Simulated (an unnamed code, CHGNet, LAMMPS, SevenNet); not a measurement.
**Vacancy formation energy of bcc Nb: levels of theory against measurement**

Reference value: 2.65 ± 0.3 eV (measured, no zero-point or thermal correction, monovacancy, our sources range from 2.65 to 2.83; as tabulated in Mehl and Papaconstantopoulos (1996), arXiv:mtrl-th/9602003).

Q: What do MEAM library.meam-Nb, Morse jacobson2022, CHGNet 0.3.0, SevenNet-l3i5, PBE, r²SCAN, HSE06 give, and how far is each from the reference?

A: 
```tsv
level (code)	value (eV)	difference (eV)
MEAM library.meam-Nb (LAMMPS)	1.54	-1.11
Morse jacobson2022 (LAMMPS)	5.18	+2.53
CHGNet 0.3.0	1.46	-1.19
SevenNet-l3i5	2.70	+0.050
PBE (unnamed code)	2.81	+0.16
r²SCAN (unnamed code)	2.92	+0.27
HSE06 (unnamed code)	3.07	+0.42
```

Leaving aside MEAM library.meam-Nb (such potentials are often fitted to it), Morse jacobson2022 (doubt noted below), HSE06 (doubt noted below): Once the reference is moved by up to 0.30 eV (a margin picked here for doubts on the reference and the settings, and for temperature and zero-point motion) and values within 0.033 eV count as equal, the nearest can be SevenNet-l3i5 (+0.050 eV), PBE (+0.16 eV) or r²SCAN (+0.27 eV). Farthest off among them: CHGNet 0.3.0 (-1.19 eV). Within the reference's own bar: SevenNet-l3i5, PBE, r²SCAN.

Sites in the supercell: MEAM library.meam-Nb 128, Morse jacobson2022 128, CHGNet 0.3.0 128, SevenNet-l3i5 128, PBE 54, r²SCAN 54, HSE06 54. Morse jacobson2022: pair potentials favour close packing, so symmetry can be all that holds this lattice. HSE06: the k mesh is coarse. HSE06: exact exchange on metals is sensitive to the k mesh and can open a false gap. Each level is taken at its own relaxed cell. The unnamed code's density-functional and Hartree–Fock values are scalar-relativistic unless marked +SOC, with PAW data made under PBE.

Empirical potentials (MEAM library.meam-Nb, Morse jacobson2022) are fitted to chosen data: where that held the value shown, agreement is built in, and what lay outside the fit can be far off. Machine-learned potentials (CHGNet 0.3.0, SevenNet-l3i5) are trained on DFT data: having the perfect crystal in that data doesn't assure a good vacancy energy, as CHGNet 0.3.0 shows here.

Differences are worked out from the printed values.

The unnamed code is a program for electronic structure.
